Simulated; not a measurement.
**H3O (doublet): one geometry, many settings at distance H1–H2 along a hydrogen transfer = 1.098 Å**

What do other methods and options give for H3O (doublet) at this geometry, and how long do they take?

Program: an electronic-structure code, Gaussian basis. Level of theory: the settings change from run to run. These are calculated values, not measurements.

6 further runs of the same task are left out: 6 that didn't finish.

**1. The system**

The geometry derives from fragments relaxed apart (PBE0/def2-TZVP) and kept rigid, so it is no stationary point. A hydrogen atom is moved between rigid fragments.

4 atoms, charge 0, spin multiplicity 2.

Atoms are counted from 1 here; the program's logs count them from 0.

Bond lengths: H2–O3 1.131 Å, O3–H4 0.973 Å. Angles: H2–O3–H4 105.0°.

**2. NEVPT2(7,5)/6-31G***

in.yaml reads:

```yaml
crystal:
  periodic: [false, false, false]
  atoms:
    - {symbol: H, position_ang: [-2.064316, 0.049803, 0.000000]}
    - {symbol: H, position_ang: [-0.966316, 0.049803, 0.000000]}
    - {symbol: O, position_ang: [0.164684, 0.049803, 0.000000]}
    - {symbol: H, position_ang: [0.416543, -0.890147, 0.000000]}
basis:
  gaussian: {orbitals: "6-31G*"}
magnetization: {spin_polarized: false, initial_magnetization: 1}
hamiltonian: {pseudopotentials: {relativity: scalar}}
correlation: {method: sc_nevpt2, electrons: all, active_space: {window: {electrons: 7, orbitals: 5}, states: [{multiplicity: 2, weights: [1, 1]}], root: 1}}
accuracy: high
scf: {lower_state_search: light}
output: {forces: true}
```

On the command line:

```bash
$ dft run in.yaml --threads 1 --pin off --events-out ev --progress --plain --max-ram 2393MiB
```

The program printed, shortened:

```text
Functional definition: HF
  name "HF"
  cite "Fock, Z. Phys. 61, 126 (1930) doi:10.1007/BF01340294"
  parent pbe
[...]
368 factors; integrals over basis functions are off by at most 2.1e-9 eV
[...]
mean field -2081.97520692 eV, -76.5111776410 hartree, gradient 2.9e-8 eV, S^2 0.750000; 4 other end points of the search recorded, 0 dependent functions left out
reference -2081.97520692 eV, -76.5111776410 hartree; 6, 5 occupied and 15, 16 virtual orbitals, 368 factors
state -2082.72593710 eV, -76.5387664661 hartree
state -2080.50443026 eV, -76.4571275954 hartree
state -2082.72593710 eV, -76.5387664661 hartree; corrected -2087.26374112 eV, -76.7055276881 hartree
state -2080.50443026 eV, -76.4571275954 hartree; corrected -2084.60011346 eV, -76.6076411771 hartree
state -2081.95486788 eV, -76.5104301948 hartree
state -2080.57081752 eV, -76.4595672822 hartree
state -2081.95486788 eV, -76.5104301948 hartree; corrected -2086.81644227 eV, -76.6890897585 hartree
state -2080.57081752 eV, -76.4595672822 hartree; corrected -2084.50236137 eV, -76.6040488539 hartree
state -2082.72593710 eV, -76.5387664661 hartree; corrected -2087.26374112 eV, -76.7055276881 hartree
state -2080.50443026 eV, -76.4571275954 hartree; corrected -2084.60011346 eV, -76.6076411771 hartree
[...]
Total energy: -2084.60011346 eV, -76.6076411771 hartree
Relativity: scalar
Atom 0 at    -2.064316     0.049803     0.000000 Å, force     1.559154     0.006436     0.000000 eV/Å
Atom 1 at    -0.966316     0.049803     0.000000 Å, force    -7.193199    -0.090232     0.000000 eV/Å
Atom 2 at     0.164684     0.049803     0.000000 Å, force     5.508069     0.902184    -0.000000 eV/Å
Atom 3 at     0.416543    -0.890147     0.000000 Å, force     0.125976    -0.818388     0.000000 eV/Å
Dipole moment:     0.785713    -0.405568     0.000000 e Å
```

Run time: 0.54 s. Hardware: 1 thread of Arm Neoverse V1, shared host.


**3. BCCD(T) on ROHF/6-31G**

in.yaml reads:

```yaml
crystal:
  periodic: [false, false, false]
  atoms:
    - {symbol: H, position_ang: [-2.064316, 0.049803, 0.000000]}
    - {symbol: H, position_ang: [-0.966316, 0.049803, 0.000000]}
    - {symbol: O, position_ang: [0.164684, 0.049803, 0.000000]}
    - {symbol: H, position_ang: [0.416543, -0.890147, 0.000000]}
basis:
  gaussian: {orbitals: 6-31G}
magnetization: {spin_polarized: false, initial_magnetization: 1}
correlation: {method: bccd_t, electrons: outside_noble_gas}
scf: {lower_state_search: off}
output: {forces: true}
```

Same command.

The program printed, shortened:

```text
Functional definition: HF
  name "HF"
  cite "Fock, Z. Phys. 61, 126 (1930) doi:10.1007/BF01340294"
  parent pbe
[...]
171 factors; integrals over basis functions are off by at most 6.1e-4 eV
[...]
mean field -2080.04479078 eV, -76.4402361560 hartree, gradient 2.4e-6 eV, S^2 0.750000; 0 other end points of the search recorded, 0 dependent functions left out
1 core orbitals not correlated: weight in the atoms' cores, before any rotation towards them, 1.000 or more for the frozen orbitals, at most 0.000 for the correlated occupied ones
reference -2080.04479078 eV, -76.4402361560 hartree; 5, 4 occupied and 9, 10 virtual orbitals, 171 factors
second order -3.80921257 eV of doubles, -0.07250723 eV of singles
cycle   1  -3.94335966 eV  change   -5.8e-2 eV  update   5.3e-2
[...]
cycle  12  -4.12753854 eV  change    1.4e-6 eV  update   1.6e-6
perturbative correction -0.04970418 eV, -0.0018265950 hartree
[...]
Total energy: -2084.22203349 eV, -76.5937469945 hartree
Atom 0 at    -2.064316     0.049803     0.000000 Å, force    -0.490686    -0.059755     0.000000 eV/Å
Atom 1 at    -0.966316     0.049803     0.000000 Å, force     2.290547     0.128761    -0.000000 eV/Å
Atom 2 at     0.164684     0.049803     0.000000 Å, force    -1.981896     0.560978     0.000000 eV/Å
Atom 3 at     0.416543    -0.890147     0.000000 Å, force     0.182035    -0.629984    -0.000000 eV/Å
Dipole moment:    -0.244490    -0.404344    -0.000000 e Å
Checks for a lower state left out: starts, cluster_reference, orbital_swaps, neighbouring_geometries, increment
```

Run time: 0.42 s. Hardware: 1 thread of Arm Neoverse V1, shared host.

From the report: correlation -4.1772 eV; largest double amplitude 0.06.

**4. CASSCF(1,4)/cc-pVDZ**

Edit in.yaml of step 3 so:

```diff
@@ -8,6 +8,4 @@
 basis:
-  gaussian: {orbitals: 6-31G}
+  gaussian: {orbitals: cc-pVDZ}
 magnetization: {spin_polarized: false, initial_magnetization: 1}
-correlation: {method: bccd_t, electrons: outside_noble_gas}
-scf: {lower_state_search: off}
-output: {forces: true}
+correlation: {active_space: {window: {electrons: 1, orbitals: 4}}}
```

Same command.

The program printed:

```text
Functional definition: HF
  name "HF"
  cite "Fock, Z. Phys. 61, 126 (1930) doi:10.1007/BF01340294"
  parent pbe
  exchange = exact_x
  correlation = 0
260 factors; integrals over basis functions are off by at most 1.4e-3 eV
mean field evaluation 1: about -2079.0520 eV, gradient 2.8e1 eV
mean field evaluation 2: about -2079.0523 eV, gradient 2.8e1 eV
mean field evaluation 4: about -2081.0436 eV, gradient 2.5e0 eV
mean field evaluation 8: about -2081.1532 eV, gradient 1.2e-1 eV
mean field evaluation 16: about -2079.3931 eV, gradient 5.5e-2 eV
mean field evaluation 32: about -2079.3931 eV, gradient 4.1e-5 eV
mean field -2081.15325964 eV, -76.4809716356 hartree, gradient 1.5e-6 eV, S^2 0.750000; 4 other end points of the search recorded, 0 dependent functions left out
reference -2081.15325964 eV, -76.4809716356 hartree; 6, 5 occupied and 23, 24 virtual orbitals, 260 factors
state -2081.15325964 eV, -76.4809716356 hartree
Total energy: -2081.15325964 eV, -76.4809716356 hartree
```

Run time: 0.36 s. Hardware: 1 thread of Arm Neoverse V1, shared host.

From the report: 4 determinants; active occupations 1.00, 0.00, 0.00, 0.00. With so small a space the active step adds no correlation: the energy is the mean field's.

**5. CCSD(T) on UHF/aug-cc-pVDZ**

Edit in.yaml of step 4 so:

```diff
@@ -8,4 +8,5 @@
 basis:
-  gaussian: {orbitals: cc-pVDZ}
-magnetization: {spin_polarized: false, initial_magnetization: 1}
-correlation: {active_space: {window: {electrons: 1, orbitals: 4}}}
+  gaussian: {orbitals: aug-cc-pVDZ}
+magnetization: {spin_polarized: true, initial_magnetization: 1}
+correlation: {method: ccsd_t, electrons: outside_noble_gas}
+output: {forces: true}
```

The command is unchanged.

The program printed, shortened:

```text
Functional definition: HF
  name "HF"
  cite "Fock, Z. Phys. 61, 126 (1930) doi:10.1007/BF01340294"
  parent pbe
[...]
470 factors; integrals over basis functions are off by at most 1.1e-3 eV
[...]
mean field -2081.72870488 eV, -76.5021188579 hartree, gradient 1.4e-6 eV, S^2 0.781861; 4 other end points of the search recorded, 0 dependent functions left out
determinant -2081.72870488 eV, -76.5021188579 hartree, with singles and doubles -2088.31137763 eV, -76.7440276198 hartree
determinant -2079.71704589 eV, -76.4281917538 hartree, with singles and doubles -2085.71516883 eV, -76.6486187061 hartree
1 core orbitals not correlated: weight in the atoms' cores, before any rotation towards them, 1.000 or more for the frozen orbitals, at most 0.000 for the correlated occupied ones
reference -2081.72870488 eV, -76.5021188579 hartree; 5, 4 occupied and 44, 45 virtual orbitals, 470 factors
second order -6.25376211 eV of doubles, -0.00000000 eV of singles
cycle   1  -6.56653286 eV  change   -2.2e-1 eV  update   1.9e-2
[...]
cycle  12  -6.58400466 eV  change    1.5e-7 eV  update   8.7e-7
perturbative correction -0.17854411 eV, -0.0065613748 hartree
[...]
Total energy: -2088.49125364 eV, -76.7506379411 hartree
Atom 0 at    -2.064316     0.049803     0.000000 Å, force    -0.429798    -0.047398    -0.000000 eV/Å
Atom 1 at    -0.966316     0.049803     0.000000 Å, force     2.986127    -0.164480     0.000000 eV/Å
Atom 2 at     0.164684     0.049803     0.000000 Å, force    -2.242611     0.199163     0.000000 eV/Å
Atom 3 at     0.416543    -0.890147     0.000000 Å, force    -0.313719     0.012715    -0.000000 eV/Å
Dipole moment:    -0.239196    -0.294499    -0.000000 e Å
```

It took 4.4 s on 1 thread of Arm Neoverse V1, shared host.

From the report: ⟨S²⟩ of the determinant 0.782 (pure doublet: 0.75); correlation -6.7625 eV; T1 0.019; largest double amplitude 0.03.

**6. CCSDT on UHF/6-31G***

Edit in.yaml of step 5 so:

```diff
@@ -8,5 +8,4 @@
 basis:
-  gaussian: {orbitals: aug-cc-pVDZ}
+  gaussian: {orbitals: "6-31G*"}
 magnetization: {spin_polarized: true, initial_magnetization: 1}
-correlation: {method: ccsd_t, electrons: outside_noble_gas}
-output: {forces: true}
+correlation: {method: ccsdt, electrons: outside_noble_gas}
```

The command is unchanged.

The program printed, shortened:

```text
Functional definition: HF
  name "HF"
  cite "Fock, Z. Phys. 61, 126 (1930) doi:10.1007/BF01340294"
  parent pbe
[...]
344 factors; integrals over basis functions are off by at most 1.7e-7 eV
[...]
mean field -2080.85987798 eV, -76.4701900584 hartree, gradient 1.5e-6 eV, S^2 0.787196; 4 other end points of the search recorded, 0 dependent functions left out
determinant -2080.85987798 eV, -76.4701900584 hartree, with singles and doubles -2086.42218652 eV, -76.6746011270 hartree
determinant -2078.92781606 eV, -76.3991880922 hartree, with singles and doubles -2083.81658447 eV, -76.5788470175 hartree
1 core orbitals not correlated: weight in the atoms' cores, before any rotation towards them, 1.000 or more for the frozen orbitals, at most 0.000 for the correlated occupied ones
reference -2080.85987798 eV, -76.4701900584 hartree; 5, 4 occupied and 15, 16 virtual orbitals, 344 factors
second order -5.19471695 eV of doubles, -0.00000000 eV of singles
cycle   1  -5.34347229 eV  change   -1.5e-1 eV  update   5.3e-2
[...]
cycle  15  -5.64080827 eV  change   -3.2e-7 eV  update   5.2e-7
Total energy: -2086.50068626 eV, -76.6774859389 hartree
```

Run time: 1.3 s. Hardware: 1 thread of Arm Neoverse V1, shared host.

From the report: ⟨S²⟩ of the determinant 0.787 (pure doublet: 0.75); correlation -5.6408 eV; T1 0.016; largest double amplitude 0.06.

**7. BCCD(T) on ROHF/def2-SVPD**

Edit in.yaml of step 6 so:

```diff
@@ -8,4 +8,7 @@
 basis:
-  gaussian: {orbitals: "6-31G*"}
-magnetization: {spin_polarized: true, initial_magnetization: 1}
-correlation: {method: ccsdt, electrons: outside_noble_gas}
+  gaussian: {orbitals: def2-SVPD}
+magnetization: {spin_polarized: false, initial_magnetization: 1}
+hamiltonian: {pseudopotentials: {relativity: scalar}}
+correlation: {method: bccd_t, electrons: outside_noble_gas, diis_vectors: 2}
+scf: {omitted_lower_state_checks: [cluster_reference]}
+output: {forces: true}
```

The command is unchanged.

The program printed, shortened:

```text
Functional definition: HF
  name "HF"
  cite "Fock, Z. Phys. 61, 126 (1930) doi:10.1007/BF01340294"
  parent pbe
[...]
460 factors; integrals over basis functions are off by at most 1.2e-3 eV
[...]
mean field -2081.03558580 eV, -76.4766472016 hartree, gradient 1.8e-6 eV, S^2 0.750000; 4 other end points of the search recorded, 0 dependent functions left out
1 core orbitals not correlated: weight in the atoms' cores, before any rotation towards them, 1.000 or more for the frozen orbitals, at most 0.000 for the correlated occupied ones
reference -2081.03558580 eV, -76.4766472016 hartree; 5, 4 occupied and 41, 42 virtual orbitals, 460 factors
second order -6.30836683 eV of doubles, -0.05832263 eV of singles
cycle   1  -6.38567242 eV  change   -1.6e-2 eV  update   7.0e-2
[...]
cycle  19  -6.61453013 eV  change    3.7e-7 eV  update   2.7e-6
perturbative correction -0.18901767 eV, -0.0069462712 hartree
[...]
Total energy: -2087.83913360 eV, -76.7266729716 hartree
Relativity: scalar
Atom 0 at    -2.064316     0.049803     0.000000 Å, force    -0.453681    -0.050537     0.000000 eV/Å
Atom 1 at    -0.966316     0.049803     0.000000 Å, force     3.149138    -0.137045     0.000000 eV/Å
Atom 2 at     0.164684     0.049803     0.000000 Å, force    -2.391859     0.117222    -0.000000 eV/Å
Atom 3 at     0.416543    -0.890147     0.000000 Å, force    -0.303599     0.070360    -0.000000 eV/Å
Dipole moment:    -0.247424    -0.297810    -0.000000 e Å
Checks for a lower state left out: cluster_reference
```

Run time: 4.6 s. Hardware: 1 thread of Arm Neoverse V1, shared host.

From the report: correlation -6.8035 eV; largest double amplitude 0.04.

**8. NEVPT2(3,2)/6-31G***

in.yaml reads:

```yaml
crystal:
  periodic: [false, false, false]
  atoms:
    - {symbol: H, position_ang: [-2.064316, 0.049803, 0.000000]}
    - {symbol: H, position_ang: [-0.966316, 0.049803, 0.000000]}
    - {symbol: O, position_ang: [0.164684, 0.049803, 0.000000]}
    - {symbol: H, position_ang: [0.416543, -0.890147, 0.000000]}
basis:
  gaussian: {orbitals: "6-31G*"}
magnetization: {spin_polarized: false, initial_magnetization: 1}
correlation: {method: sc_nevpt2, electrons: all, active_space: {window: {electrons: 3, orbitals: 2}, states: [{multiplicity: 2, weights: [1, 1]}]}}
accuracy: high
```

Launched as before.

The program printed, shortened:

```text
Functional definition: HF
  name "HF"
  cite "Fock, Z. Phys. 61, 126 (1930) doi:10.1007/BF01340294"
  parent pbe
[...]
368 factors; integrals over basis functions are off by at most 2.1e-9 eV
[...]
mean field -2080.65415142 eV, -76.4626297466 hartree, gradient 2.9e-8 eV, S^2 0.750000; 4 other end points of the search recorded, 0 dependent functions left out
reference -2080.65415142 eV, -76.4626297466 hartree; 6, 5 occupied and 15, 16 virtual orbitals, 368 factors
state -2079.78417359 eV, -76.4306586511 hartree
state -2078.60362145 eV, -76.3872741602 hartree
state -2079.78417359 eV, -76.4306586511 hartree; corrected -2085.75157675 eV, -76.6499566723 hartree
state -2078.60362145 eV, -76.3872741602 hartree; corrected -2083.44718483 eV, -76.5652718314 hartree
Total energy: -2084.59938079 eV, -76.6076142519 hartree
```

Wall time 0.18 s (1 thread of Arm Neoverse V1, shared host).

From the report: 1 determinant; active occupations (of the averaged states) 1.50, 1.50.

**9. CCSD(T)/def2-TZVP**

in.yaml reads:

```yaml
crystal:
  periodic: [false, false, false]
  atoms:
    - {symbol: H, position_ang: [-2.064316, 0.049803, 0.000000]}
    - {symbol: H, position_ang: [-0.966316, 0.049803, 0.000000]}
    - {symbol: O, position_ang: [0.164684, 0.049803, 0.000000]}
    - {symbol: H, position_ang: [0.416543, -0.890147, 0.000000]}
basis:
  gaussian: {orbitals: def2-TZVP, fitting: {mean_field: def2-universal-jkfit}}
magnetization: {spin_polarized: false, initial_magnetization: 1}
hamiltonian: {xc: {name: PBE}}
correlation: {method: ccsd_t, electrons: valence}
```

The command is unchanged.

The program printed, shortened:

```text
Functional definition: PBE
  name "PBE"
  cite "Perdew, Burke & Ernzerhof, Phys. Rev. Lett. 77, 3865 (1996) doi:10.1103/PhysRevLett.77.3865"
  parent pbe
[...]
131 factors; integrals over basis functions are off by at most 8.9e-1 eV
[...]
mean field -2091.54354234 eV, -76.8628074818 hartree, gradient 1.2e-6 eV, S^2 0.750000; 4 other end points of the search recorded, 0 dependent functions left out
1 core orbitals not correlated: weight in the atoms' cores, before any rotation towards them, 1.000 or more for the frozen orbitals, at most 0.000 for the correlated occupied ones
reference -2081.59788266 eV, -76.4973112300 hartree; 5, 4 occupied and 43, 44 virtual orbitals, 131 factors
second order -7.67961774 eV of doubles, -0.40385933 eV of singles
cycle   1  -7.74070393 eV  change    3.4e-1 eV  update   5.9e-2
[...]
cycle  11  -8.00467582 eV  change   -9.3e-6 eV  update   4.9e-6
perturbative correction -0.25436576 eV, -0.0093477694 hartree
Total energy: -2089.85692425 eV, -76.8008254102 hartree
```

Wall time 2.2 s (1 thread of Arm Neoverse V1, shared host).

From the report: correlation -8.2590 eV; T1 0.024; largest double amplitude 0.04. The orbitals are Kohn-Sham ones, so correlation energy and T1 don't compare with those on Hartree-Fock orbitals.

**10. All runs side by side**

Where basis and cores are those of an earlier FCI/6-31G run (-2084.2419 eV), and the state is the same kind, the miss against it is given.

| level | correlated | functions | energy (eV) | from FCI (meV) | time |
| --- | --- | --- | --- | --- | --- |
| NEVPT2(7,5)/6-31G* (excited root 1 of an average, relativity set) | all | 21 | -2084.6001 |  | 0.54 s |
| BCCD(T) on ROHF/6-31G | outside noble gas | 15 | -2084.2220 | 19.8 | 0.42 s |
| CASSCF(1,4)/cc-pVDZ |  | 29 | -2081.1533 |  | 0.36 s |
| CCSD(T) on UHF/aug-cc-pVDZ | outside noble gas | 50 | -2088.4913 |  | 4.4 s |
| CCSDT on UHF/6-31G* | outside noble gas | 21 | -2086.5007 |  | 1.3 s |
| BCCD(T) on ROHF/def2-SVPD (relativity set) | outside noble gas | 47 | -2087.8391 |  | 4.6 s |
| NEVPT2(3,2)/6-31G* (mean of several states) | all | 21 | -2084.5994 |  | 0.18 s |
| CCSD(T)/def2-TZVP (on PBE orbitals) | valence | 49 | -2089.8569 |  | 2.2 s |

**11. Results**

```
quantity                                                value
    runs                                                    8
quickest  NEVPT2(3,2)/6-31G* (mean of several states), 0.18 s
 slowest    BCCD(T) on ROHF/def2-SVPD (relativity set), 4.6 s
```

**Reading.** Total energies in different bases, with other cores or another treatment of relativity can't be set against each other. BCCD(T) on ROHF/def2-SVPD (relativity set) took 26 times as long as NEVPT2(3,2)/6-31G* (mean of several states); the jobs differ in more than the method.
